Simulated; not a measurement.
Lattice thermal conductivity (direction average) of rock salt KCl from the phonon Boltzmann equation with three-phonon and isotope scattering, DFT at the LDA level; third-order constants from a 54-atom supercell out to 6.4 Å, harmonic mesh 6×6×6, k mesh 6×6×6, scattering mesh 15×15×15.

```csv
T (K),κ (W/m/K)
200,17.7
250,14.5
300,12.3
400,9.39
500,7.63
600,6.44
800,?
```

Fit a power law y = A x^b to κ (y) against T (x) over the rows shown, predict the withheld row, and say how far to trust it.

With u = ln x and v = ln y, the means are 5.854 and 2.365, Σ(u−ū)(v−v̄) = -0.8172 and Σ(u−ū)² = 0.8856, so the slope is -0.923 and the intercept 7.767. The largest residual of the fit is 0.086. At x = 800 it predicts 4.95; the computed value is 4.93, so the extrapolation misses by +0.02 (+0.4 %). The form of the fit is imposed, not derived, and one withheld row is a single test of it.

Computed at 300 K against measurement: lattice thermal conductivity 12 computed, 7.1 measured W/(m K) (+73 %; Cormac Toher, Corey Oses, Jose J. Plata et al., Physical Review Materials (2017), arXiv:1611.05714).  

Four-phonon, boundary and defect scattering are left out; adding them would lower the computed value.

The crystal is held in this phase and at one lattice constant throughout, so thermal expansion, which softens the phonons and changes κ on heating, is left out; melting and phase transitions are not modelled.
